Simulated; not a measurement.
# H₂S (triplet): the correlation ladder at distance H1–H2 along a hydrogen transfer = 0.821 Å, cc-pVDZ, part 2 of 2

Gaussian basis; cc-pVDZ, core rule «outside noble gas», up to 5 orbitals frozen.

### Step 13. CASSCF and MRCISD+Q, 8 electrons in 6 orbitals

in.yaml reads:

```yaml
crystal:
  periodic: [false, false, false]
  atoms:
    - {symbol: H, position_ang: [0.000000, 0.000000, -1.071000]}
    - {symbol: H, position_ang: [0.000000, 0.000000, -0.250000]}
    - {symbol: S, position_ang: [0.000000, 0.000000, 1.321000]}
basis:
  gaussian: {orbitals: cc-pVDZ}
magnetization: {spin_polarized: false, initial_magnetization: 2}
correlation: {method: fic_mrcisd_q, electrons: outside_noble_gas, active_space: {window: {electrons: 8, orbitals: 6}, shells: [{species: H, l: s, shell: 1}, {species: S, l: s, shell: 3}, {species: S, l: p, shell: 3}]}}
```

The run is started by

```sh
$ dft run in.yaml --threads 1 --pin off --events-out ev --progress --plain --max-ram 4096MiB --backend cpu
```

The program printed, cut to the lines that bear on the results:

```text
Functional definition: HF
  name "HF"
  cite "Fock, Z. Phys. 61, 126 (1930) doi:10.1007/BF01340294"
  parent pbe
[...]
478 factors; integrals over basis functions are off by at most 1.0e-7 eV
[...]
mean field -10845.69745067 eV, -398.5720298343 hartree, gradient 3.9e-6 eV, S^2 2.000000; 9 other end points of the search recorded, 0 dependent functions left out
reference -10845.69745067 eV, -398.5720298343 hartree; 10, 8 occupied and 18, 20 virtual orbitals, 478 factors
state -10846.38855079 eV, -398.5974272954 hartree
contracted CI cycle   1: correlation 0.00000000 eV, 0.0000000000 hartree, residual 1.46e1 eV
contracted CI cycle   2: correlation -3.34324182 eV, -0.1228618706 hartree, residual 2.58e0 eV
contracted CI cycle   3: correlation -3.45453237 eV, -0.1269517229 hartree, residual 4.75e-1 eV
contracted CI cycle   4: correlation -3.45819892 eV, -0.1270864662 hartree, residual 1.05e-1 eV
contracted CI cycle   5: correlation -3.45837943 eV, -0.1270930999 hartree, residual 2.11e-2 eV
contracted CI cycle   6: correlation -3.45838594 eV, -0.1270933391 hartree, residual 4.54e-3 eV
contracted CI cycle   7: correlation -3.45838623 eV, -0.1270933497 hartree, residual 1.04e-3 eV
contracted CI cycle   8: correlation -3.45838624 eV, -0.1270933502 hartree, residual 2.37e-4 eV
state -10846.38855079 eV, -398.5974272954 hartree; corrected -10850.05628870 eV, -398.7322141775 hartree
Total energy: -10850.05628870 eV, -398.7322141775 hartree
Checks for a lower state left out: starts, orbital_swaps
```

It took 0.94 s on 1 thread of AMD EPYC 7R13, shared host.

From the report: 56 determinants; active occupations 2.00, 2.00, 1.97, 1.00, 1.00, 0.03.

### Step 14. CASSCF and MRCISD+Q(relaxed), 8 electrons in 6 orbitals

in.yaml reads:

```yaml
crystal:
  periodic: [false, false, false]
  atoms:
    - {symbol: H, position_ang: [0.000000, 0.000000, -1.071000]}
    - {symbol: H, position_ang: [0.000000, 0.000000, -0.250000]}
    - {symbol: S, position_ang: [0.000000, 0.000000, 1.321000]}
basis:
  gaussian: {orbitals: cc-pVDZ}
magnetization: {spin_polarized: false, initial_magnetization: 2}
correlation: {method: fic_mrcisd_q_relaxed, electrons: outside_noble_gas, active_space: {window: {electrons: 8, orbitals: 6}, shells: [{species: H, l: s, shell: 1}, {species: S, l: s, shell: 3}, {species: S, l: p, shell: 3}]}}
```

Same command.

The program printed, cut to the lines that bear on the results:

```text
Functional definition: HF
  name "HF"
  cite "Fock, Z. Phys. 61, 126 (1930) doi:10.1007/BF01340294"
  parent pbe
[...]
478 factors; integrals over basis functions are off by at most 1.0e-7 eV
[...]
mean field -10845.69745067 eV, -398.5720298343 hartree, gradient 3.9e-6 eV, S^2 2.000000; 9 other end points of the search recorded, 0 dependent functions left out
reference -10845.69745067 eV, -398.5720298343 hartree; 10, 8 occupied and 18, 20 virtual orbitals, 478 factors
state -10846.38855079 eV, -398.5974272954 hartree
contracted CI cycle   1: correlation 0.00000000 eV, 0.0000000000 hartree, residual 1.46e1 eV
contracted CI cycle   2: correlation -3.34324182 eV, -0.1228618706 hartree, residual 2.67e0 eV
contracted CI cycle   3: correlation -3.45923134 eV, -0.1271244070 hartree, residual 6.79e-1 eV
contracted CI cycle   4: correlation -3.46727276 eV, -0.1274199236 hartree, residual 2.01e-1 eV
contracted CI cycle   5: correlation -3.46799933 eV, -0.1274466245 hartree, residual 5.89e-2 eV
contracted CI cycle   6: correlation -3.46805590 eV, -0.1274487037 hartree, residual 1.86e-2 eV
contracted CI cycle   7: correlation -3.46806236 eV, -0.1274489410 hartree, residual 6.81e-3 eV
contracted CI cycle   8: correlation -3.46806311 eV, -0.1274489687 hartree, residual 2.57e-3 eV
contracted CI cycle   9: correlation -3.46806323 eV, -0.1274489730 hartree, residual 7.94e-4 eV
state -10846.38855079 eV, -398.5974272954 hartree; corrected -10850.06768572 eV, -398.7326330101 hartree
Total energy: -10850.06768572 eV, -398.7326330101 hartree
Checks for a lower state left out: starts, orbital_swaps
```

Run time: 1.3 s. Hardware: 1 thread of AMD EPYC 7R13, shared host.

From the report: 56 determinants; active occupations 2.00, 2.00, 1.97, 1.00, 1.00, 0.03.

### Step 15. CASSCF and NEVPT2, 8 electrons in 6 orbitals

in.yaml reads:

```yaml
crystal:
  periodic: [false, false, false]
  atoms:
    - {symbol: H, position_ang: [0.000000, 0.000000, -1.071000]}
    - {symbol: H, position_ang: [0.000000, 0.000000, -0.250000]}
    - {symbol: S, position_ang: [0.000000, 0.000000, 1.321000]}
basis:
  gaussian: {orbitals: cc-pVDZ}
magnetization: {spin_polarized: false, initial_magnetization: 2}
correlation: {method: sc_nevpt2, electrons: outside_noble_gas, active_space: {window: {electrons: 8, orbitals: 6}, shells: [{species: H, l: s, shell: 1}, {species: S, l: s, shell: 3}, {species: S, l: p, shell: 3}]}}
```

Same command.

The program printed, cut to the lines that bear on the results:

```text
Functional definition: HF
  name "HF"
  cite "Fock, Z. Phys. 61, 126 (1930) doi:10.1007/BF01340294"
  parent pbe
[...]
478 factors; integrals over basis functions are off by at most 1.0e-7 eV
[...]
mean field -10845.69745067 eV, -398.5720298343 hartree, gradient 3.9e-6 eV, S^2 2.000000; 9 other end points of the search recorded, 0 dependent functions left out
reference -10845.69745067 eV, -398.5720298343 hartree; 10, 8 occupied and 18, 20 virtual orbitals, 478 factors
state -10846.38855079 eV, -398.5974272954 hartree
state -10846.38855079 eV, -398.5974272954 hartree; corrected -10849.17106801 eV, -398.6996829172 hartree
Total energy: -10849.17106801 eV, -398.6996829172 hartree
Checks for a lower state left out: starts, orbital_swaps
```

Wall time 0.61 s (1 thread of AMD EPYC 7R13, shared host).

From the report: 56 determinants; active occupations 2.00, 2.00, 1.97, 1.00, 1.00, 0.03.

### Step 16. How many determinants matter

Natural occupations of the CASSCF valence state about the gap (report; correlated orbitals 1 to 6): 2.000, 1.998, 1.971, 1.001, 1.000, 0.030. The count of effectively unpaired electrons, Σ n²(2 − n)², is 2.01; a single determinant of this spin has 2.

### Step 17. Misses and costs

The yardstick is UCCSDTQ, where the cluster series has nearly closed. Rows without a time come out of other runs: HF, MP2 and CCSD of CCSD(T), CCSDT of CCSDT(Q), CASSCF and MRCISD of the multireference runs. The times of RCCSD(T), UCCSD(T) include forces.

Differences are taken before rounding.

| method | energy from the lowest RHF (meV) | from UCCSDTQ (meV) | time |
| --- | --- | --- | --- |
| RHF | 0.0 | +4345.3 |  |
| UHF | -248.5 | +4096.8 |  |
| RMP2 | -3569.9 | +775.4 |  |
| UMP2 | -3546.5 | +798.8 |  |
| CISD | -4084.1 | +261.2 | 0.82 s |
| RCCSD | -4260.2 | +85.1 |  |
| UCCSD | -4263.6 | +81.7 |  |
| RCCSD(T) | -4327.6 | +17.7 | 1.1 s |
| UCCSD(T) | -4327.6 | +17.7 | 1.4 s |
| BCCD(T) | -4327.4 | +17.9 | 1.1 s |
| RCCSDT | -4340.1 | +5.2 |  |
| UCCSDT | -4340.4 | +4.9 |  |
| RCCSDT(Q) | -4344.5 | +0.8 | 4.4 s |
| UCCSDT(Q) | -4344.7 | +0.6 | 4.1 s |
| RCCSDTQ | -4345.0 | +0.3 | 15 s (GPU) |
| UCCSDTQ | -4345.3 | 0 | 15 s (GPU) |
| CASSCF pair | -627.3 | +3718.0 |  |
| NEVPT2 pair | -3649.4 | +695.9 | 0.82 s |
| MRCISD pair | -4140.8 | +204.5 |  |
| MRCISD+Q pair | -4359.4 | -14.1 | 3 s |
| CASSCF valence | -691.1 | +3654.2 |  |
| NEVPT2 valence | -3473.6 | +871.7 | 0.61 s |
| MRCISD valence | -4149.5 | +195.8 |  |
| MRCISD+Q valence | -4358.8 | -13.6 | 0.94 s |
| MRCISD+Q(relaxed) valence | -4370.2 | -24.9 | 1.3 s |

Some runs used a GPU and others CPU threads alone; cost is compared among the CPU runs only.

Among the levels timed on like hardware, those that no quicker one beats, quickest first: NEVPT2 valence (0.61 s, +871.7 meV); CISD (0.82 s, +261.2 meV); MRCISD+Q valence (0.94 s, -13.6 meV); UCCSDT(Q) (4.1 s, +0.6 meV).

### Step 18. Outcome

What follows sums up all 2 parts.

| quantity | value |
| --- | --- |
| UCCSDTQ below the RHF energy | -4.3453 eV |
| RMP2 from UCCSDTQ | +775.4 meV |
| UMP2 from UCCSDTQ | +798.8 meV |
| RCCSD from UCCSDTQ | +85.1 meV |
| RCCSD(T) from UCCSDTQ | +17.7 meV |
| UCCSD(T) from UCCSDTQ | +17.7 meV |
| RCCSDT(Q) from UCCSDTQ | +0.8 meV |
| UCCSDT(Q) from UCCSDTQ | +0.6 meV |
| NEVPT2 pair from UCCSDTQ | +695.9 meV |
| MRCISD+Q pair from UCCSDTQ | -14.1 meV |
| NEVPT2 valence from UCCSDTQ | +871.7 meV |
| levels within 1 kcal/mol (43 meV) | RCCSD(T), UCCSD(T), BCCD(T), RCCSDT, UCCSDT, RCCSDT(Q), UCCSDT(Q), RCCSDTQ, MRCISD+Q pair, MRCISD+Q valence, MRCISD+Q(relaxed) valence |
| T1 diagnostic | 0.022 |
| effectively unpaired electrons | 2.01 |

In words: RCCSD(T) misses by +17.7 meV, 0.4 % of the correlation energy. One determinant dominates. Of the multireference levels listed MRCISD+Q valence comes nearest in total energy (-13.6 meV), which doesn't show that its space is the better one. These misses are within one basis, not against nature; the frozen cores of restricted and unrestricted runs differ, which can shift their rows.

For cost: UCCSDT(Q) gets within 0.6 meV in 4.1 s; the quickest level in the cost chart, NEVPT2 valence, takes 0.61 s and misses by 871.7 meV.
